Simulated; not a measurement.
Question: Pb (fcc (Cu type), Fm-3m) is relaxed with PBE (plane waves, PAW). What lattice parameters of the conventional cell result?

Answer: a = 5.041 Å.

Measured, for comparison: a (Å) 4.902 [static lattice; 0 K; as given in Gábor I. Csonka, John P. Perdew, Adrienn Ruzsinszky et al., Physical Review B (2009), arXiv:0903.4037] against 5.041. The calculation is for a static lattice.

Symmetry was held in the PBE relaxation. Spin–orbit coupling is left out wherever it is not named.

Potentials: the earlier of the program's two PAW sets.
